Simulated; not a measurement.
# CHSi (doublet): inputs that go wrong at scale of all distances = 1.479

3 inputs are run for CHSi (doublet) as typed; the log has to tell whether the result can be used and what must change.

Method: the settings change from run to run; program: unnamed code, Gaussian basis.

12 further runs of the same task are left out: 2 for a known fault of the program, 9 that didn't finish, 1 set aside as unsound or not needed.

## 1. The system

The geometry derives from a PBE0/def2-TZVP stationary point (not a proven minimum). All distances are scaled together.

3 atoms, charge 0, spin multiplicity 2.

Atoms are counted from 1 here; the program's logs count them from 0.

No contacts short enough for the rule that draws bonds.

## 2. Attempt 1

File in.yaml:

```yaml
crystal:
  periodic: [false, false, false]
  atoms:
    - {symbol: Si, position_ang: [0.000000, 0.000000, 2.191052]}
    - {symbol: C, position_ang: [0.000000, 0.000000, -0.297293]}
    - {symbol: H, position_ang: [0.000000, 0.000000, -1.893759]}
basis:
  gaussian: {orbitals: 6-31G}
magnetization: {spin_polarized: false, initial_magnetization: 1}
correlation: {active_space: {window: {electrons: 1, orbitals: 2}, states: [{multiplicity: 2, weights: [1, 1, 1, 1]}], root: 3}}
output: {forces: true}
```

Run with:

```
$ dft run in.yaml --threads 1 --pin off --events-out ev --progress --plain --max-ram 2393MiB
```

Log:

```text
Functional definition: HF
  name "HF"
  cite "Fock, Z. Phys. 61, 126 (1930) doi:10.1007/BF01340294"
  parent pbe
  exchange = exact_x
  correlation = 0
499 factors; integrals over basis functions are off by at most 3.8e-8 eV
mean field evaluation 1: about -8896.0640 eV, gradient 1.2e1 eV
mean field evaluation 2: about -8896.0640 eV, gradient 1.2e1 eV
mean field evaluation 4: about -8896.9055 eV, gradient 1.8e0 eV
mean field evaluation 8: about -8896.9439 eV, gradient 3.1e-1 eV
mean field evaluation 16: about -8898.1102 eV, gradient 8.3e-5 eV
mean field evaluation 32: about -8895.7506 eV, gradient 1.2e-1 eV
mean field evaluation 64: about -8895.9094 eV, gradient 1.1e0 eV
mean field evaluation 96: about -8897.1878 eV, gradient 2.9e0 eV
mean field evaluation 128: about -8898.0703 eV, gradient 2.1e0 eV
mean field -8898.11018169 eV, -326.9995178213 hartree, gradient 3.2e-6 eV, S^2 0.750000; 15 other end points of the search recorded, 0 dependent functions left out
reference -8898.11018169 eV, -326.9995178213 hartree; 11, 10 occupied and 13, 14 virtual orbitals, 499 factors
Error: 4 states are sought, and the space of determinants holds 2 states of this symmetry and spin
```

Run time: 0.57 s. Hardware: 1 thread of Arm Neoverse V1, shared host.

**Diagnosis.** The run stopped with an error. It says: «4 states are sought, and the space of determinants holds 2 states of this symmetry and spin». Cure: ask for fewer states or enlarge the space.

## 3. Attempt 2

File in.yaml:

```yaml
crystal:
  periodic: [false, false, false]
  atoms:
    - {symbol: Si, position_ang: [0.000000, 0.000000, 2.191052]}
    - {symbol: C, position_ang: [0.000000, 0.000000, -0.297293]}
    - {symbol: H, position_ang: [0.000000, 0.000000, -1.893759]}
basis:
  gaussian: {orbitals: 6-31G}
magnetization: {spin_polarized: false, initial_magnetization: 1}
hamiltonian: {xc: r2scan}
correlation: {active_space: {window: {electrons: 3, orbitals: 3}}}
```

Launched as before.

Log:

```text
Error: invalid value for `correlation.active_space`: it starts from restricted Hartree–Fock orbitals; set hamiltonian.xc: hf without magnetization.spin_polarized
```

It took 0.03 s on 1 thread of Arm Neoverse V1, shared host.

Diagnosis: The run was refused. An active space is asked on a functional's orbitals. Fix: start from Hartree-Fock.

## 4. Attempt 3

File in.yaml:

```yaml
crystal:
  periodic: [false, false, false]
  atoms:
    - {symbol: Si, position_ang: [0.000000, 0.000000, 2.191052]}
    - {symbol: C, position_ang: [0.000000, 0.000000, -0.297293]}
    - {symbol: H, position_ang: [0.000000, 0.000000, -1.893759]}
basis:
  gaussian: {orbitals: 6-31G}
magnetization: {spin_polarized: false, initial_magnetization: 1}
correlation: {active_space: {ras: {orbitals: [10, 1, 13], electrons: 18, max_holes: 2, max_particles: 2}, fixed_orbitals: true}}
scf: {lower_state_search: light}
output: {forces: true}
```

The command is unchanged.

Log:

```text
Functional definition: HF
  name "HF"
  cite "Fock, Z. Phys. 61, 126 (1930) doi:10.1007/BF01340294"
  parent pbe
  exchange = exact_x
  correlation = 0
299 factors; integrals over basis functions are off by at most 3.3e-4 eV
mean field evaluation 1: about -8896.0639 eV, gradient 1.2e1 eV
mean field evaluation 2: about -8896.0639 eV, gradient 1.2e1 eV
mean field evaluation 4: about -8896.9054 eV, gradient 1.8e0 eV
mean field evaluation 8: about -8896.9438 eV, gradient 3.1e-1 eV
mean field evaluation 16: about -8898.1101 eV, gradient 8.2e-5 eV
mean field evaluation 32: about -8895.7506 eV, gradient 1.2e-1 eV
mean field evaluation 64: about -8895.9094 eV, gradient 1.1e0 eV
mean field evaluation 96: about -8897.1875 eV, gradient 2.9e0 eV
mean field evaluation 128: about -8898.0702 eV, gradient 2.2e0 eV
mean field -8898.11013555 eV, -326.9995161259 hartree, gradient 1.2e-6 eV, S^2 0.750000; 15 other end points of the search recorded, 0 dependent functions left out
reference -8898.11013555 eV, -326.9995161259 hartree; 11, 10 occupied and 13, 14 virtual orbitals, 299 factors
Error: 18 electrons in 24 orbitals form no window around the highest filled level of the reference
```

It took 0.42 s on 1 thread of Arm Neoverse V1, shared host.

What is wrong: The run stopped with an error. The electron count of the restricted space is wrong. Cure: count the correlated electrons again.

## 5. Summary

```tsv
attempt	level	ended	cause	time
1	CASSCF(1,2)/6-31G	stopped by an error	4 states are sought, and the space of determinants holds 2 states of this symmetry and spin	0.57 s
2	CASSCF(3,3)/6-31G	refused	an active space is asked on a functional's orbitals	0.03 s
3	CISD/6-31G	stopped by an error	the electron count of the restricted space is wrong	0.42 s
```

2 stopped by an error, 1 refused.
